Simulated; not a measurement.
# MgHO (doublet): the correlation ladder at scale of all distances = 2.387, 6-31G, part 2 of 2

Gaussian basis; 6-31G, core rule «outside noble gas», up to 6 orbitals frozen. Earlier steps stand in the parts before.

## (11) CASSCF and MRCISD+Q, 3 electrons in 3 orbitals

Contents of in.yaml:

```yaml
crystal:
  periodic: [false, false, false]
  atoms:
    - {symbol: O, position_ang: [0.000000, 0.000000, 0.652844]}
    - {symbol: Mg, position_ang: [0.000000, 0.000000, -3.568088]}
    - {symbol: H, position_ang: [0.000000, 0.000000, 2.915243]}
basis:
  gaussian: {orbitals: 6-31G}
magnetization: {spin_polarized: false, initial_magnetization: 1}
correlation: {method: fic_mrcisd_q, electrons: outside_noble_gas, active_space: {window: {electrons: 3, orbitals: 3}}}
```

Started as:

```
$ dft run in.yaml --threads 1 --pin off --events-out ev --progress --plain --max-ram 2393MiB
```

Output (excerpt; [...] marks lines left out):

```text
Functional definition: HF
  name "HF"
  cite "Fock, Z. Phys. 61, 126 (1930) doi:10.1007/BF01340294"
  parent pbe
[...]
242 factors; integrals over basis functions are off by at most 3.2e-4 eV
[...]
mean field -7476.35190446 eV, -274.7508648354 hartree, gradient 7.5e-6 eV, S^2 0.750000; 14 other end points of the search recorded, 0 dependent functions left out
reference -7476.35190446 eV, -274.7508648354 hartree; 11, 10 occupied and 13, 14 virtual orbitals, 242 factors
state -7479.75930443 eV, -274.8760844747 hartree
contracted CI cycle   1: correlation 0.00000000 eV, 0.0000000000 hartree, residual 1.25e1 eV
contracted CI cycle   2: correlation -2.31937988 eV, -0.0852356385 hartree, residual 1.95e0 eV
contracted CI cycle   3: correlation -2.40390426 eV, -0.0883418520 hartree, residual 5.12e-1 eV
[...]
contracted CI cycle  11: correlation -2.79975331 eV, -0.1028890363 hartree, residual 8.02e-3 eV
contracted CI cycle  12: correlation -2.79975511 eV, -0.1028891026 hartree, residual 4.41e-3 eV
contracted CI cycle  13: correlation -2.79975559 eV, -0.1028891202 hartree, residual 2.10e-3 eV
contracted CI cycle  14: correlation -2.79975580 eV, -0.1028891281 hartree, residual 2.13e-3 eV
contracted CI cycle  15: correlation -2.79975600 eV, -0.1028891354 hartree, residual 1.82e-3 eV
contracted CI cycle  16: correlation -2.79975616 eV, -0.1028891410 hartree, residual 1.23e-3 eV
contracted CI cycle  17: correlation -2.79975620 eV, -0.1028891428 hartree, residual 7.75e-4 eV
contracted CI cycle  18: correlation -2.79975622 eV, -0.1028891433 hartree, residual 3.98e-4 eV
state -7476.68426797 eV, -274.7630789692 hartree; corrected -7479.85711578 eV, -274.8796789757 hartree
state -7479.75930443 eV, -274.8760844747 hartree; corrected -7482.36540981 eV, -274.9718570811 hartree
[...]
Total energy: -7482.36540981 eV, -274.9718570811 hartree
```

Wall time 2.3 s (1 thread of Arm Neoverse V1, shared host).

From the report: 5 determinants; active occupations 1.30, 1.00, 0.70.

## (12) CASSCF and NEVPT2, 3 electrons in 3 orbitals

Changes to in.yaml since step 11:

```diff
@@ -9,2 +9,2 @@
 magnetization: {spin_polarized: false, initial_magnetization: 1}
-correlation: {method: fic_mrcisd_q, electrons: outside_noble_gas, active_space: {window: {electrons: 3, orbitals: 3}}}
+correlation: {method: sc_nevpt2, electrons: outside_noble_gas, active_space: {window: {electrons: 3, orbitals: 3}}}
```

The command is unchanged.

Output (excerpt; [...] marks lines left out):

```text
Functional definition: HF
  name "HF"
  cite "Fock, Z. Phys. 61, 126 (1930) doi:10.1007/BF01340294"
  parent pbe
[...]
242 factors; integrals over basis functions are off by at most 3.2e-4 eV
[...]
mean field -7476.35190446 eV, -274.7508648354 hartree, gradient 7.5e-6 eV, S^2 0.750000; 14 other end points of the search recorded, 0 dependent functions left out
reference -7476.35190446 eV, -274.7508648354 hartree; 11, 10 occupied and 13, 14 virtual orbitals, 242 factors
state -7479.75930443 eV, -274.8760844747 hartree
state -7479.75930443 eV, -274.8760844747 hartree; corrected -7481.67020257 eV, -274.9463086863 hartree
state -7476.86282198 eV, -274.7696407081 hartree
state -7476.86282198 eV, -274.7696407081 hartree; corrected -7478.85792193 eV, -274.8429592790 hartree
state -7479.75930443 eV, -274.8760844747 hartree; corrected -7481.67020257 eV, -274.9463086863 hartree
state -7476.68426797 eV, -274.7630789692 hartree
state -7476.68426797 eV, -274.7630789692 hartree; corrected -7478.75698856 eV, -274.8392500461 hartree
state -7479.75930443 eV, -274.8760844747 hartree; corrected -7481.67020257 eV, -274.9463086863 hartree
[...]
Total energy: -7481.67020257 eV, -274.9463086863 hartree
```

Run time: 1.9 s. Hardware: 1 thread of Arm Neoverse V1, shared host.

From the report: 5 determinants; active occupations 1.30, 1.00, 0.70.

## (13) CASSCF and MRCISD+Q, 9 electrons in 9 orbitals

Changes to in.yaml since step 12:

```diff
@@ -9,2 +9,2 @@
 magnetization: {spin_polarized: false, initial_magnetization: 1}
-correlation: {method: sc_nevpt2, electrons: outside_noble_gas, active_space: {window: {electrons: 3, orbitals: 3}}}
+correlation: {method: fic_mrcisd_q, electrons: outside_noble_gas, active_space: {window: {electrons: 9, orbitals: 9}, shells: [{species: H, l: s, shell: 1}, {species: Mg, l: s, shell: 3}, {species: Mg, l: p, shell: 3}, {species: O, l: s, shell: 2}, {species: O, l: p, shell: 2}]}}
```

Launched as before.

Output (excerpt; [...] marks lines left out):

```text
Functional definition: HF
  name "HF"
  cite "Fock, Z. Phys. 61, 126 (1930) doi:10.1007/BF01340294"
  parent pbe
[...]
409 factors; integrals over basis functions are off by at most 2.1e-7 eV
[...]
mean field -7476.35193906 eV, -274.7508661071 hartree, gradient 7.5e-6 eV, S^2 0.750000; 14 other end points of the search recorded, 0 dependent functions left out
reference -7476.35193906 eV, -274.7508661071 hartree; 11, 10 occupied and 13, 14 virtual orbitals, 409 factors
state -7480.62315153 eV, -274.9078302702 hartree
contracted CI cycle   1: correlation 0.00000000 eV, 0.0000000000 hartree, residual 1.21e1 eV
contracted CI cycle   2: correlation -1.62659960 eV, -0.0597764327 hartree, residual 1.61e0 eV
contracted CI cycle   3: correlation -1.66190394 eV, -0.0610738432 hartree, residual 5.38e-1 eV
contracted CI cycle   4: correlation -1.66615052 eV, -0.0612299023 hartree, residual 1.07e-1 eV
contracted CI cycle   5: correlation -1.66633561 eV, -0.0612367041 hartree, residual 2.49e-2 eV
contracted CI cycle   6: correlation -1.66634479 eV, -0.0612370416 hartree, residual 6.61e-3 eV
contracted CI cycle   7: correlation -1.66634551 eV, -0.0612370682 hartree, residual 1.56e-3 eV
contracted CI cycle   8: correlation -1.66634556 eV, -0.0612370698 hartree, residual 4.46e-4 eV
state -7480.62315153 eV, -274.9078302702 hartree; corrected -7482.32532750 eV, -274.9703840834 hartree
Total energy: -7482.32532750 eV, -274.9703840834 hartree
Checks for a lower state left out: starts, orbital_swaps
```

It took 6 s on 1 thread of Arm Neoverse V1, shared host; peak memory 0.32 GiB.

From the report: 3,960 determinants; active occupations 2.00, 2.00, 1.85, 1.31, 1.00, 0.69, 0.05, 0.05, 0.05.

## (14) CASSCF and NEVPT2, 9 electrons in 9 orbitals

Contents of in.yaml:

```yaml
crystal:
  periodic: [false, false, false]
  atoms:
    - {symbol: O, position_ang: [0.000000, 0.000000, 0.652844]}
    - {symbol: Mg, position_ang: [0.000000, 0.000000, -3.568088]}
    - {symbol: H, position_ang: [0.000000, 0.000000, 2.915243]}
basis:
  gaussian: {orbitals: 6-31G}
magnetization: {spin_polarized: false, initial_magnetization: 1}
correlation: {method: sc_nevpt2, electrons: outside_noble_gas, active_space: {window: {electrons: 9, orbitals: 9}, shells: [{species: H, l: s, shell: 1}, {species: Mg, l: s, shell: 3}, {species: Mg, l: p, shell: 3}, {species: O, l: s, shell: 2}, {species: O, l: p, shell: 2}]}}
```

The command is unchanged.

Output (excerpt; [...] marks lines left out):

```text
Functional definition: HF
  name "HF"
  cite "Fock, Z. Phys. 61, 126 (1930) doi:10.1007/BF01340294"
  parent pbe
[...]
409 factors; integrals over basis functions are off by at most 2.1e-7 eV
[...]
mean field -7476.35193906 eV, -274.7508661071 hartree, gradient 7.5e-6 eV, S^2 0.750000; 14 other end points of the search recorded, 0 dependent functions left out
reference -7476.35193906 eV, -274.7508661071 hartree; 11, 10 occupied and 13, 14 virtual orbitals, 409 factors
state -7480.62315153 eV, -274.9078302702 hartree
state -7480.62315153 eV, -274.9078302702 hartree; corrected -7481.84720803 eV, -274.9528135171 hartree
Total energy: -7481.84720803 eV, -274.9528135171 hartree
Checks for a lower state left out: starts, orbital_swaps
```

Wall time 4.3 s (1 thread of Arm Neoverse V1, shared host).

From the report: 3,960 determinants; active occupations 2.00, 2.00, 1.85, 1.31, 1.00, 0.69, 0.05, 0.05, 0.05.

## (15) Full CI

Contents of in.yaml:

```yaml
crystal:
  periodic: [false, false, false]
  atoms:
    - {symbol: O, position_ang: [0.000000, 0.000000, 0.652844]}
    - {symbol: Mg, position_ang: [0.000000, 0.000000, -3.568088]}
    - {symbol: H, position_ang: [0.000000, 0.000000, 2.915243]}
basis:
  gaussian: {orbitals: 6-31G}
magnetization: {spin_polarized: false, initial_magnetization: 1}
correlation: {method: fci, electrons: outside_noble_gas}
```

Launched as before.

Output (excerpt; [...] marks lines left out):

```text
Functional definition: HF
  name "HF"
  cite "Fock, Z. Phys. 61, 126 (1930) doi:10.1007/BF01340294"
  parent pbe
[...]
409 factors; integrals over basis functions are off by at most 2.1e-7 eV
[...]
mean field -7476.35193906 eV, -274.7508661071 hartree, gradient 7.5e-6 eV, S^2 0.750000; 14 other end points of the search recorded, 0 dependent functions left out
[...]
determinant -7476.35193906 eV, -274.7508661071 hartree, with singles and doubles -7479.59528788 eV, -274.8700569778 hartree
determinant -7476.16951371 eV, -274.7441620991 hartree, with singles and doubles -7479.48205033 eV, -274.8658955747 hartree
determinant -7476.35193906 eV, -274.7508661071 hartree, with singles and doubles -7479.74498486 eV, -274.8755582405 hartree
determinant -7476.16951371 eV, -274.7441620991 hartree, with singles and doubles -7479.59196028 eV, -274.8699346908 hartree
unrestricted determinant -7479.70646992 eV, -274.8741428424 hartree, S^2 1.7194
6 core orbitals not correlated: weight in the atoms' cores, before any rotation towards them, 1.000 or more for the frozen orbitals, at most 0.000 for the correlated occupied ones
reference -7476.35193906 eV, -274.7508661071 hartree; 5, 4 occupied and 13, 14 virtual orbitals, 409 factors
state -7482.33768541 eV, -274.9708382281 hartree
Total energy: -7482.33768541 eV, -274.9708382281 hartree
```

Wall time 5 min (1 thread of Arm Neoverse V1, shared host); peak memory 0.86 GiB.

From the report: 6,554,240 determinants, symmetry B2.

## (16) Full CI in the symmetry of the determinant

Changes to in.yaml since step 15:

```diff
@@ -7,3 +7,3 @@
 basis:
-  gaussian: {orbitals: 6-31G}
+  gaussian: {orbitals: 6-31G, occupation: {up: {"A1": 7, "B1": 2, "B2": 2}, down: {"A1": 7, "B1": 1, "B2": 2}}}
 magnetization: {spin_polarized: false, initial_magnetization: 1}
```

Same command.

Output (excerpt; [...] marks lines left out):

```text
Functional definition: HF
  name "HF"
  cite "Fock, Z. Phys. 61, 126 (1930) doi:10.1007/BF01340294"
  parent pbe
[...]
409 factors; integrals over basis functions are off by at most 2.1e-7 eV
[...]
mean field -7475.36785986 eV, -274.7147018635 hartree, gradient 7.2e-7 eV, S^2 0.750000; 0 other end points of the search recorded, 0 dependent functions left out
[...]
unrestricted determinant -7479.70646992 eV, -274.8741428424 hartree, S^2 1.7194
6 core orbitals not correlated: weight in the atoms' cores, before any rotation towards them, 1.000 or more for the frozen orbitals, at most 0.000 for the correlated occupied ones
reference -7475.36785986 eV, -274.7147018635 hartree; 5, 4 occupied and 13, 14 virtual orbitals, 409 factors
state -7482.33762875 eV, -274.9708361460 hartree
Total energy: -7482.33762875 eV, -274.9708361460 hartree
```

Wall time 47 s (1 thread of Arm Neoverse V1, shared host); peak memory 0.75 GiB.

From the report: 6,554,240 determinants, symmetry B1.

## (17) How many determinants matter

Natural occupations of the FCI state about the gap (report; correlated orbitals 1 to 10): 1.989, 1.983, 1.851, 1.344, 0.995, 0.652, 0.049, 0.049, 0.049, 0.016. The count of effectively unpaired electrons, Σ n²(2 − n)², is 2.66; a single determinant of this spin has 1.

## (18) The ladder

The yardstick is full CI for this spin, exact in this basis with these frozen cores. Rows without a time come out of other runs: HF, MP2 and CCSD of CCSD(T), CCSDT of CCSDT(Q), CASSCF and MRCISD of the multireference runs.

Differences are taken before rounding.

```
          method  energy from the lowest RHF (meV)  from FCI (meV)     time
             UHF                           -3354.5         +2631.3         
            RMP2                           -3787.6         +2198.2         
            UMP2                           -5236.0          +749.8         
            CISD                           -4031.4         +1954.4    1.3 s
           RCCSD                           -5813.9          +171.9         
           UCCSD                           -5900.7           +85.1         
        RCCSD(T)                           -5969.5           +16.3    2.7 s
        UCCSD(T)                           -5932.9           +52.9    3.4 s
         BCCD(T)                           -5932.3           +53.4    3.3 s
          RCCSDT                           -5969.3           +16.5         
          UCCSDT                           -5981.0            +4.8         
          CISDTQ                           -5894.4           +91.4     25 s
       RCCSDT(Q)                           -5993.8            -8.0     12 s
       UCCSDT(Q)                           -5985.6            +0.1      8 s
         RCCSDTQ                           -5985.2            +0.6  2.1 min
     CASSCF pair                           -3407.4         +2578.4         
     NEVPT2 pair                           -5318.3          +667.5    1.9 s
     MRCISD pair                           -5816.9          +168.8         
   MRCISD+Q pair                           -6013.5           -27.7    2.3 s
  CASSCF valence                           -4271.2         +1714.5         
  NEVPT2 valence                           -5495.3          +490.5    4.3 s
  MRCISD valence                           -5937.6           +48.2         
MRCISD+Q valence                           -5973.4           +12.4      6 s
             FCI                           -5985.8               0    5 min
```

Among the levels timed on like hardware and quicker than the yardstick, those that no quicker one beats, quickest first: CISD (1.3 s, +1954.4 meV); NEVPT2 pair (1.9 s, +667.5 meV); MRCISD+Q pair (2.3 s, -27.7 meV); RCCSD(T) (2.7 s, +16.3 meV); MRCISD+Q valence (6 s, +12.4 meV); UCCSDT(Q) (8 s, +0.1 meV).

Left out of the table: RHF (another determinant or state than the rows shown).

The program flags RCCSD(T), BCCD(T), RCCSDT(Q), RCCSDTQ as in doubt (see the logs), so those rows may rest on another solution; read them beside their warnings.

## (19) Summary of results

This closing draws on all 2 parts.

```
                         quantity                                                                                     value
         FCI below the RHF energy                                                                                -5.9858 eV
                    RMP2 from FCI                                                                               +2198.2 meV
                    UMP2 from FCI                                                                                +749.8 meV
                   RCCSD from FCI                                                                                +171.9 meV
                RCCSD(T) from FCI                                                                                 +16.3 meV
                UCCSD(T) from FCI                                                                                 +52.9 meV
               RCCSDT(Q) from FCI                                                                                  -8.0 meV
               UCCSDT(Q) from FCI                                                                                  +0.1 meV
             NEVPT2 pair from FCI                                                                                +667.5 meV
           MRCISD+Q pair from FCI                                                                                 -27.7 meV
          NEVPT2 valence from FCI                                                                                +490.5 meV
levels within 1 kcal/mol (43 meV)  RCCSD(T), RCCSDT, UCCSDT, RCCSDT(Q), UCCSDT(Q), RCCSDTQ, MRCISD+Q pair, MRCISD+Q valence
                    T1 diagnostic                                                                                     0.148
   effectively unpaired electrons                                                                                      2.66
```

RCCSD(T) lands +16.3 meV from the yardstick (0.3 % of the correlation energy). CCSD(T) misses by +16.3 meV on the restricted determinant and by +52.9 meV on the unrestricted one; the two need not hold the same state or core. RCCSDT(Q), MRCISD+Q pair fall below full CI, which methods that aren't variational can do. The occupations show strong static correlation (2.7 unpaired electrons where one determinant has 1). Coupled cluster on one determinant still stays close here. Of the multireference levels listed MRCISD+Q valence comes nearest in total energy (+12.4 meV), which doesn't show that its space is the better one. Coupled cluster took another determinant than the lowest Hartree-Fock one. These misses are within one basis, not against nature; the frozen cores of restricted and unrestricted runs differ, which can shift their rows.

UCCSDT(Q) reaches 0.1 meV from the reference in 8 s, where FCI took 5 min; the quickest level in the cost chart, CISD, takes 1.3 s and misses by 1954.4 meV.
